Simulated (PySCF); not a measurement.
# H3SiCH2F: NMR shifts at several levels of theory

How much do the NMR shifts of H3SiCH2F (`FC[SiH3]`) depend on the level of theory, and what does each level cost?

Computed with PySCF 2.14.0, with density-fitted response routines of our own, on a single molecule in the gas phase. Atoms are numbered from 0 throughout.

**Experimental background.**

G. Saielli, R. Bini, A. Bagno, Computational 19F NMR. 2. Organic compounds, RSC Adv. 2014, ESI (exp. from Berger-Braun-Kalinowski 1994 and Everett 1995) reports: 19F shift of F0 against CFCl3 (phase not stated) -265 ppm.

How close the calculation comes is told below.

## Step 1: The starting structure

8 atoms, charge 0, multiplicity 1; geometry from: GFN2-xTB.

Bonds of the start (Å): F0–C1 1.38, C1–Si2 1.92, C1–H3 1.09, C1–H4 1.09, Si2–H5 1.46, Si2–H6 1.46, Si2–H7 1.46.

## Step 2: Relaxing the molecule at PBE0-D3(BJ)/def2-SVP

Job settings and geometry (Å):

```
{"job": {"xc": "PBE0", "basis": "def2-SVP", "d3": "d3bj", "grid": 1, "kind": "geom"}, "charge": 0, "multiplicity": 1}
F      1.613970     0.181960    -1.010070
C      0.943970    -0.058780     0.174080
Si    -0.949390     0.050240    -0.109250
H      1.263930    -1.048820     0.509050
H      1.314490     0.680440     0.888990
H     -1.273050     1.396800    -0.574030
H     -1.316220    -0.950230    -1.108850
H     -1.579580    -0.232780     1.180940
```

The run is started by

```bash
$ OMP_NUM_THREADS=1 python probes_run.py task.json out
```

One launch serves the whole session: the jobs run in the order shown.

Output:

```text
step   0  E = -429.95442017  max force = 0.021042
step   1  E = -429.95657201  max force = 0.004841
step   2  E = -429.95665055  max force = 0.002195
step   3  E = -429.95666506  max force = 0.000399
optimisation converged
```

It took 5 s on 1 thread of Arm Neoverse V2, shared host; peak memory 0.29 GiB.

Along the way:

| step | energy from step 0 (eV) | largest force component (eV/Å) |
| --- | --- | --- |
| 0 | 0.0000 | 1.0820 |
| 1 | -0.0586 | 0.2489 |
| 2 | -0.0607 | 0.1129 |
| 3 | -0.0611 | 0.0205 |

Distances of close pairs at the start and the end, largest changes first:

```
  bond  before (Å)  after (Å)  change (Å)
Si2–H7       1.463      1.495      +0.032
Si2–H5       1.461      1.492      +0.031
Si2–H6       1.461      1.492      +0.031
C1–Si2       1.918      1.902      -0.016
 C1–H3       1.093      1.105      +0.012
 C1–H4       1.093      1.105      +0.012
 F0–C1       1.382      1.380      -0.002
```

The end geometry stands in the next job.

| at the end point | value |
| --- | --- |
| point group (found at 0.08 Å tolerance) | Cs |
| rotational constants (GHz, main isotopes) | 27.254, 5.043, 4.611 |
| dipole moment (D) | 1.55 |

## Step 3: NMR shieldings: WP04/pcSseg-2

Job settings and geometry (Å):

```
{"job": {"kind": "nmr", "xc": "WP04", "basis": "pcSseg-2", "pop": false}, "charge": 0, "multiplicity": 1}
F      1.623401     0.194058    -1.026574
C      0.967279    -0.056837     0.161262
Si    -0.912254     0.046150    -0.108883
H      1.257136    -1.056986     0.530439
H      1.297239     0.677313     0.917963
H     -1.280270     1.411449    -0.584413
H     -1.331015    -0.961567    -1.126145
H     -1.603395    -0.234750     1.187210
```

Level: GIAO WP04/pcSseg-2 NMR shielding, non-relativistic, gas phase.

Output:

```text
coarse grid: 6896 points
cycle   1  E = -436.5218607344  dE = -4.807e-02  |g| = 7.364e-01  |ddm| = 1.822e+00
cycle   2  E = -436.3747742695  dE =  1.471e-01  |g| = 1.223e+00  |ddm| = 9.562e-01
cycle   3  E = -436.5995236362  dE = -2.247e-01  |g| = 1.025e-01  |ddm| = 6.843e-01
cycle   4  E = -436.6009914593  dE = -1.468e-03  |g| = 4.607e-02  |ddm| = 6.511e-02
cycle   5  E = -436.6014934700  dE = -5.020e-04  |g| = 1.013e-02  |ddm| = 3.290e-02
cycle   6  E = -436.6015145425  dE = -2.107e-05  |g| = 1.121e-03  |ddm| = 6.722e-03
cycle   7  E = -436.6015147772  dE = -2.347e-07  |g| = 2.858e-04  |ddm| = 9.940e-04
final grid: 61600 points
cycle   8  E = -436.6058623121  dE = -5.836e-05  |g| = 6.872e-03  |ddm| = 2.127e-02
cycle   9  E = -436.6058500994  dE =  1.221e-05  |g| = 1.095e-02  |ddm| = 7.554e-03
cycle  10  E = -436.6058710125  dE = -2.091e-05  |g| = 8.490e-04  |ddm| = 4.443e-03
cycle  11  E = -436.6058711000  dE = -8.744e-08  |g| = 3.690e-04  |ddm| = 6.527e-04
cycle  12  E = -436.6058711263  dE = -2.627e-08  |g| = 7.040e-05  |ddm| = 2.458e-04
cycle  13  E = -436.6058711271  dE = -8.748e-10  |g| = 1.266e-05  |ddm| = 5.203e-05
converged SCF energy = -436.6058711271

GIAO shielding tensors (ppm)
atom      isotropic    diamagn.    paramagn.     s11        s22        s33       span
  0 F      453.808     469.325     -15.517    411.607    454.221    495.595     83.988
  1 C       92.977     241.744    -148.768     41.835     65.561    171.533    129.698
  2 Si     393.645     879.798    -486.153    365.186    391.473    424.276     59.090
  3 H       27.187      29.364      -2.178     23.671     26.812     31.077      7.406
  4 H       27.186      29.363      -2.177     23.677     26.805     31.075      7.399
  5 H       28.095      29.321      -1.226     25.600     26.502     32.182      6.582
  6 H       28.094      29.322      -1.227     25.603     26.502     32.177      6.574
  7 H       28.297      29.477      -1.180     25.999     26.207     32.686      6.687
```

Wall time 8.7 s (1 thread of Arm Neoverse V2, shared host); peak memory 0.73 GiB.

The references, computed at this level on geometries of the same kind, shield at (ppm): 1H TMS 31.61, 13C TMS 172.1, 29Si TMS 328.0, 19F CFCl3 177.3. Their shielding less the atom's gives the shift. The references are single molecules in the gas phase, so shifts against H2O, NH3, PH3, H3PO4 or CFCl3 are not on the usual liquid scales and can be off by tens of ppm. Atoms listed in one row are averaged.

```
     atoms                                environment  σ (ppm)  δ (ppm)  measured
        C1                 sp3 CH2 bonded to F and Si     93.0     79.1         –
    H3, H4  hydrogen on an sp3 CH2 bonded to F and Si    27.19     4.42         –
H5, H6, H7          hydrogen on a silicon bonded to C    28.16     3.45         –
        F0                  fluorine on an sp3 carbon    453.8   -276.5    -265.0
       Si2                   silicon bonded to C, 3 H    393.6    -65.6         –
```

Measured data from: G. Saielli, R. Bini, A. Bagno, Computational 19F NMR. 2. Organic compounds, RSC Adv. 2014, ESI (exp. from Berger-Braun-Kalinowski 1994 and Everett 1995), against CFCl3.

## Step 4: NMR shieldings: B97-2/pcSseg-2

Same as in step 3 but for these lines:

```diff
@@ -1,2 +1,2 @@
-{"job": {"kind": "nmr", "xc": "WP04", "basis": "pcSseg-2", "pop": false}, "charge": 0, "multiplicity": 1}
+{"job": {"kind": "nmr", "xc": "B97-2", "basis": "pcSseg-2", "pop": false}, "charge": 0, "multiplicity": 1}
 F      1.623401     0.194058    -1.026574
```

Level: GIAO B97-2/pcSseg-2 NMR shielding, non-relativistic, gas phase.

Output:

```text
coarse grid: 6896 points
cycle   1  E = -430.4366524484  dE = -4.095e-02  |g| = 4.606e-01  |ddm| = 1.827e+00
cycle   2  E = -430.3949993262  dE =  4.165e-02  |g| = 7.103e-01  |ddm| = 5.637e-01
cycle   3  E = -430.4695311986  dE = -7.453e-02  |g| = 4.379e-02  |ddm| = 3.545e-01
cycle   4  E = -430.4698020990  dE = -2.709e-04  |g| = 1.592e-02  |ddm| = 2.538e-02
cycle   5  E = -430.4698562772  dE = -5.418e-05  |g| = 5.673e-03  |ddm| = 1.269e-02
cycle   6  E = -430.4698635479  dE = -7.271e-06  |g| = 3.036e-04  |ddm| = 3.824e-03
final grid: 61600 points
cycle   7  E = -430.4709376166  dE = -5.404e-05  |g| = 5.580e-03  |ddm| = 2.207e-02
cycle   8  E = -430.4709350013  dE =  2.615e-06  |g| = 6.479e-03  |ddm| = 5.021e-03
cycle   9  E = -430.4709410203  dE = -6.019e-06  |g| = 1.078e-03  |ddm| = 3.293e-03
cycle  10  E = -430.4709411644  dE = -1.441e-07  |g| = 2.456e-04  |ddm| = 4.388e-04
cycle  11  E = -430.4709411789  dE = -1.449e-08  |g| = 5.382e-05  |ddm| = 1.763e-04
cycle  12  E = -430.4709411794  dE = -5.466e-10  |g| = 3.692e-06  |ddm| = 2.776e-05
converged SCF energy = -430.4709411794

GIAO shielding tensors (ppm)
atom      isotropic    diamagn.    paramagn.     s11        s22        s33       span
  0 F      463.382     466.022      -2.640    409.529    468.518    512.099    102.569
  1 C      107.904     240.968    -133.064     58.462     79.545    185.705    127.242
  2 Si     417.987     878.242    -460.255    387.687    412.732    453.542     65.856
  3 H       26.721      28.933      -2.211     22.906     26.466     30.792      7.886
  4 H       26.720      28.932      -2.212     22.912     26.459     30.789      7.876
  5 H       27.412      28.680      -1.267     24.796     25.735     31.706      6.910
  6 H       27.412      28.680      -1.268     24.800     25.735     31.700      6.901
  7 H       27.605      28.807      -1.201     25.201     25.423     32.192      6.991
```

It took 8.5 s on 1 thread of Arm Neoverse V2, shared host; peak memory 0.73 GiB.

Key values: δ C1 75.6, F0 -286.0, Si2 -70.4, H3 4.64, H5 3.88 ppm (means over like atoms).

## Step 5: Nuclear shieldings: BHandHLYP/pcSseg-2

Same as in step 4 but for these lines:

```diff
@@ -1,2 +1,2 @@
-{"job": {"kind": "nmr", "xc": "B97-2", "basis": "pcSseg-2", "pop": false}, "charge": 0, "multiplicity": 1}
+{"job": {"kind": "nmr", "xc": "BHandHLYP", "basis": "pcSseg-2", "pop": false}, "charge": 0, "multiplicity": 1}
 F      1.623401     0.194058    -1.026574
```

With the program's defaults for keys left out, this is: GIAO BHandHLYP/pcSseg-2 NMR shielding, non-relativistic, gas phase.

Output:

```text
coarse grid: 6896 points
cycle   1  E = -430.3986589439  dE = -4.947e-02  |g| = 4.556e-01  |ddm| = 1.790e+00
cycle   2  E = -430.3968711961  dE =  1.788e-03  |g| = 5.183e-01  |ddm| = 4.116e-01
cycle   3  E = -430.4352676397  dE = -3.840e-02  |g| = 3.371e-02  |ddm| = 2.109e-01
cycle   4  E = -430.4354813416  dE = -2.137e-04  |g| = 7.654e-03  |ddm| = 2.702e-02
cycle   5  E = -430.4354922691  dE = -1.093e-05  |g| = 1.316e-03  |ddm| = 6.492e-03
cycle   6  E = -430.4354926140  dE = -3.449e-07  |g| = 3.445e-04  |ddm| = 1.175e-03
final grid: 61600 points
cycle   7  E = -430.4378142692  dE = -1.426e-05  |g| = 2.350e-03  |ddm| = 1.035e-02
cycle   8  E = -430.4378141842  dE =  8.494e-08  |g| = 2.518e-03  |ddm| = 1.953e-03
cycle   9  E = -430.4378151330  dE = -9.487e-07  |g| = 1.746e-04  |ddm| = 9.299e-04
cycle  10  E = -430.4378151367  dE = -3.731e-09  |g| = 7.108e-05  |ddm| = 1.351e-04
cycle  11  E = -430.4378151377  dE = -1.019e-09  |g| = 1.573e-05  |ddm| = 5.064e-05
cycle  12  E = -430.4378151378  dE = -5.286e-11  |g| = 2.313e-06  |ddm| = 1.037e-05
converged SCF energy = -430.4378151378

GIAO shielding tensors (ppm)
atom      isotropic    diamagn.    paramagn.     s11        s22        s33       span
  0 F      476.224     466.424       9.800    420.419    479.353    528.899    108.480
  1 C      110.136     239.264    -129.129     61.539     82.439    186.429    124.889
  2 Si     415.558     876.270    -460.712    386.796    409.183    450.695     63.898
  3 H       26.942      29.137      -2.195     23.251     26.608     30.969      7.717
  4 H       26.941      29.137      -2.196     23.257     26.601     30.965      7.708
  5 H       27.521      28.448      -0.927     24.858     25.812     31.893      7.035
  6 H       27.520      28.448      -0.927     24.862     25.812     31.887      7.026
  7 H       27.765      28.614      -0.849     25.325     25.542     32.427      7.101
```

Wall time 8.6 s (1 thread of Arm Neoverse V2, shared host); peak memory 0.73 GiB.

In short: δ C1 74.1, F0 -274.2, Si2 -69.8, H3 4.51, H5 3.85 ppm (means over like atoms).

## Step 6: Shielding tensors: CAM-B3LYP/pcSseg-2

Same as in step 5 but for these lines:

```diff
@@ -1,2 +1,2 @@
-{"job": {"kind": "nmr", "xc": "BHandHLYP", "basis": "pcSseg-2", "pop": false}, "charge": 0, "multiplicity": 1}
+{"job": {"kind": "nmr", "xc": "CAM-B3LYP", "basis": "pcSseg-2", "pop": false}, "charge": 0, "multiplicity": 1}
 F      1.623401     0.194058    -1.026574
```

Level: GIAO CAM-B3LYP/pcSseg-2 NMR shielding, non-relativistic, gas phase.

Output:

```text
coarse grid: 6896 points
cycle   1  E = -430.4236835760  dE = -4.588e-02  |g| = 4.779e-01  |ddm| = 1.796e+00
cycle   2  E = -430.4076578804  dE =  1.603e-02  |g| = 6.241e-01  |ddm| = 4.614e-01
cycle   3  E = -430.4615301217  dE = -5.387e-02  |g| = 3.650e-02  |ddm| = 2.467e-01
cycle   4  E = -430.4617365197  dE = -2.064e-04  |g| = 8.703e-03  |ddm| = 2.787e-02
cycle   5  E = -430.4617507164  dE = -1.420e-05  |g| = 1.899e-03  |ddm| = 8.423e-03
cycle   6  E = -430.4617512935  dE = -5.771e-07  |g| = 3.926e-04  |ddm| = 1.772e-03
final grid: 61600 points
cycle   7  E = -430.4647499350  dE = -2.551e-05  |g| = 3.463e-03  |ddm| = 1.227e-02
cycle   8  E = -430.4647492818  dE =  6.533e-07  |g| = 4.153e-03  |ddm| = 2.973e-03
cycle   9  E = -430.4647519291  dE = -2.647e-06  |g| = 3.341e-04  |ddm| = 1.506e-03
cycle  10  E = -430.4647519421  dE = -1.298e-08  |g| = 1.493e-04  |ddm| = 2.482e-04
cycle  11  E = -430.4647519464  dE = -4.349e-09  |g| = 2.360e-05  |ddm| = 9.103e-05
cycle  12  E = -430.4647519465  dE = -9.982e-11  |g| = 3.481e-06  |ddm| = 1.614e-05
converged SCF energy = -430.4647519465

GIAO shielding tensors (ppm)
atom      isotropic    diamagn.    paramagn.     s11        s22        s33       span
  0 F      471.008     466.132       4.876    413.723    476.619    522.682    108.959
  1 C      105.085     238.992    -133.906     54.104     75.529    185.623    131.519
  2 Si     403.458     877.060    -473.602    371.995    396.294    442.085     70.090
  3 H       26.661      29.061      -2.400     22.885     26.384     30.712      7.826
  4 H       26.659      29.061      -2.402     22.892     26.377     30.708      7.817
  5 H       27.340      28.256      -0.916     24.706     25.656     31.659      6.953
  6 H       27.340      28.256      -0.916     24.710     25.655     31.653      6.943
  7 H       27.559      28.404      -0.846     25.146     25.361     32.170      7.024
```

It took 11 s on 1 thread of Arm Neoverse V2, shared host; peak memory 0.76 GiB.

This run: δ C1 77.5, F0 -285.0, Si2 -74.5, H3 4.68, H5 3.92 ppm (means over like atoms).

## Step 7: Shielding tensors: wB97X-D/pcSseg-2

Same as in step 6 but for these lines:

```diff
@@ -1,2 +1,2 @@
-{"job": {"kind": "nmr", "xc": "CAM-B3LYP", "basis": "pcSseg-2", "pop": false}, "charge": 0, "multiplicity": 1}
+{"job": {"kind": "nmr", "xc": "wB97X-D", "basis": "pcSseg-2", "pop": false}, "charge": 0, "multiplicity": 1}
 F      1.623401     0.194058    -1.026574
```

With the program's defaults for keys left out, this is: GIAO wB97X-D/pcSseg-2 NMR shielding, non-relativistic, gas phase.

Output:

```text
coarse grid: 6896 points
cycle   1  E = -430.4112032019  dE = -5.042e-02  |g| = 4.883e-01  |ddm| = 1.807e+00
cycle   2  E = -430.4062291363  dE =  4.974e-03  |g| = 5.795e-01  |ddm| = 4.310e-01
cycle   3  E = -430.4524090223  dE = -4.618e-02  |g| = 3.407e-02  |ddm| = 2.148e-01
cycle   4  E = -430.4526435610  dE = -2.345e-04  |g| = 9.563e-03  |ddm| = 3.287e-02
cycle   5  E = -430.4526668018  dE = -2.324e-05  |g| = 2.158e-03  |ddm| = 1.213e-02
cycle   6  E = -430.4526680743  dE = -1.273e-06  |g| = 6.302e-04  |ddm| = 2.894e-03
final grid: 61600 points
cycle   7  E = -430.4601681338  dE = -1.110e-04  |g| = 8.371e-03  |ddm| = 2.715e-02
cycle   8  E = -430.4601656568  dE =  2.477e-06  |g| = 9.718e-03  |ddm| = 6.351e-03
cycle   9  E = -430.4601780717  dE = -1.241e-05  |g| = 3.795e-04  |ddm| = 3.187e-03
cycle  10  E = -430.4601781043  dE = -3.261e-08  |g| = 1.447e-04  |ddm| = 3.957e-04
cycle  11  E = -430.4601781078  dE = -3.571e-09  |g| = 2.712e-05  |ddm| = 1.119e-04
cycle  12  E = -430.4601781082  dE = -3.613e-10  |g| = 1.226e-05  |ddm| = 4.669e-05
converged SCF energy = -430.4601781082

GIAO shielding tensors (ppm)
atom      isotropic    diamagn.    paramagn.     s11        s22        s33       span
  0 F      470.052     465.287       4.765    413.518    475.194    521.443    107.925
  1 C      108.895     241.183    -132.289     59.353     79.768    187.563    128.210
  2 Si     412.692     877.695    -465.003    381.877    406.783    449.416     67.538
  3 H       26.767      28.993      -2.226     22.983     26.482     30.837      7.854
  4 H       26.766      28.994      -2.228     22.989     26.474     30.834      7.845
  5 H       27.341      28.448      -1.107     24.684     25.638     31.701      7.017
  6 H       27.340      28.448      -1.108     24.687     25.638     31.695      7.007
  7 H       27.550      28.601      -1.051     25.100     25.340     32.209      7.110
```

Run time: 11 s. Hardware: 1 thread of Arm Neoverse V2, shared host; peak memory 0.75 GiB.

This run: δ C1 75.5, F0 -283.6, Si2 -72.0, H3 4.59, H5 3.95 ppm (means over like atoms).

## Step 8: NMR shieldings: LC-wPBE/pcSseg-2

Same as in step 7 but for these lines:

```diff
@@ -1,2 +1,2 @@
-{"job": {"kind": "nmr", "xc": "wB97X-D", "basis": "pcSseg-2", "pop": false}, "charge": 0, "multiplicity": 1}
+{"job": {"kind": "nmr", "xc": "LC-wPBE", "basis": "pcSseg-2", "pop": false}, "charge": 0, "multiplicity": 1}
 F      1.623401     0.194058    -1.026574
```

Method: GIAO LC-wPBE/pcSseg-2 NMR shielding, non-relativistic, gas phase.

Output:

```text
coarse grid: 6896 points
cycle   1  E = -430.2797017158  dE = -4.733e-02  |g| = 5.124e-01  |ddm| = 1.795e+00
cycle   2  E = -430.2849016238  dE = -5.200e-03  |g| = 5.674e-01  |ddm| = 4.245e-01
cycle   3  E = -430.3283031242  dE = -4.340e-02  |g| = 4.214e-02  |ddm| = 1.969e-01
cycle   4  E = -430.3287022342  dE = -3.991e-04  |g| = 1.339e-02  |ddm| = 4.063e-02
cycle   5  E = -430.3287523843  dE = -5.015e-05  |g| = 3.501e-03  |ddm| = 1.707e-02
cycle   6  E = -430.3287559935  dE = -3.609e-06  |g| = 9.087e-04  |ddm| = 4.080e-03
final grid: 61600 points
cycle   7  E = -430.3375347714  dE = -8.517e-05  |g| = 8.435e-03  |ddm| = 2.149e-02
cycle   8  E = -430.3375342398  dE =  5.315e-07  |g| = 8.880e-03  |ddm| = 5.618e-03
cycle   9  E = -430.3375440403  dE = -9.800e-06  |g| = 7.004e-04  |ddm| = 2.767e-03
cycle  10  E = -430.3375440981  dE = -5.784e-08  |g| = 1.855e-04  |ddm| = 4.299e-04
cycle  11  E = -430.3375441079  dE = -9.794e-09  |g| = 4.215e-05  |ddm| = 1.975e-04
cycle  12  E = -430.3375441088  dE = -8.681e-10  |g| = 1.558e-05  |ddm| = 6.998e-05
converged SCF energy = -430.3375441088

GIAO shielding tensors (ppm)
atom      isotropic    diamagn.    paramagn.     s11        s22        s33       span
  0 F      478.333     464.784      13.549    418.889    483.362    532.749    113.860
  1 C      111.746     240.347    -128.601     61.412     81.319    192.508    131.096
  2 Si     416.507     877.384    -460.877    386.123    410.248    453.151     67.029
  3 H       26.689      29.074      -2.386     22.884     26.372     30.809      7.925
  4 H       26.687      29.074      -2.387     22.890     26.365     30.806      7.915
  5 H       27.334      28.361      -1.027     24.631     25.604     31.768      7.136
  6 H       27.333      28.361      -1.028     24.634     25.603     31.762      7.127
  7 H       27.566      28.514      -0.948     25.065     25.316     32.316      7.251
```

It took 14 s on 1 thread of Arm Neoverse V2, shared host; peak memory 0.64 GiB.

This run: δ C1 76.5, F0 -274.7, Si2 -69.8, H3 4.63, H5 3.91 ppm (means over like atoms).

## Step 9: NMR shieldings: PBE0/STO-3G

Same as in step 8 but for these lines:

```diff
@@ -1,2 +1,2 @@
-{"job": {"kind": "nmr", "xc": "LC-wPBE", "basis": "pcSseg-2", "pop": false}, "charge": 0, "multiplicity": 1}
+{"job": {"kind": "nmr", "xc": "PBE0", "basis": "STO-3G", "pop": true}, "charge": 0, "multiplicity": 1}
 F      1.623401     0.194058    -1.026574
```

With the program's defaults for keys left out, this is: GIAO PBE0/STO-3G NMR shielding, non-relativistic, gas phase.

Output:

```text
coarse grid: 6896 points
cycle   1  E = -424.8880102395  dE = -1.844e-01  |g| = 3.108e-01  |ddm| = 3.055e+00
cycle   2  E = -424.9017200697  dE = -1.371e-02  |g| = 2.896e-01  |ddm| = 9.577e-01
cycle   3  E = -424.9295546106  dE = -2.783e-02  |g| = 2.699e-02  |ddm| = 4.271e-01
cycle   4  E = -424.9297896566  dE = -2.350e-04  |g| = 7.786e-03  |ddm| = 5.346e-02
cycle   5  E = -424.9298099764  dE = -2.032e-05  |g| = 4.873e-04  |ddm| = 1.160e-02
cycle   6  E = -424.9298100796  dE = -1.032e-07  |g| = 9.485e-05  |ddm| = 1.055e-03
final grid: 61600 points
cycle   7  E = -424.9029652429  dE = -3.248e-06  |g| = 3.561e-03  |ddm| = 9.793e-03
cycle   8  E = -424.9029653267  dE = -8.379e-08  |g| = 3.543e-03  |ddm| = 8.870e-03
cycle   9  E = -424.9029691594  dE = -3.833e-06  |g| = 8.338e-05  |ddm| = 4.453e-03
cycle  10  E = -424.9029691623  dE = -2.833e-09  |g| = 1.099e-05  |ddm| = 1.616e-04
cycle  11  E = -424.9029691623  dE = -4.889e-11  |g| = 1.562e-06  |ddm| = 2.028e-05
converged SCF energy = -424.9029691623

GIAO shielding tensors (ppm)
atom      isotropic    diamagn.    paramagn.     s11        s22        s33       span
  0 F      470.842     453.339      17.503    415.310    480.713    516.503    101.192
  1 C      185.396     249.113     -63.717    151.269    164.008    240.911     89.642
  2 Si     589.686     868.911    -279.225    561.852    588.722    618.483     56.631
  3 H       30.810      30.395       0.414     26.635     28.974     36.820     10.184
  4 H       30.811      30.393       0.418     26.640     28.971     36.821     10.180
  5 H       30.721      30.966      -0.244     27.093     28.344     36.727      9.634
  6 H       30.719      30.967      -0.248     27.088     28.346     36.723      9.635
  7 H       30.875      31.021      -0.146     27.409     28.231     36.986      9.577
```

It took 1.1 s on 1 thread of Arm Neoverse V2, shared host; peak memory 0.44 GiB.

This run: δ C1 49.3, F0 -166.4, Si2 -72.1, H5 1.83, H3 1.79 ppm (means over like atoms).

(Part 1 of 2 ends here.)
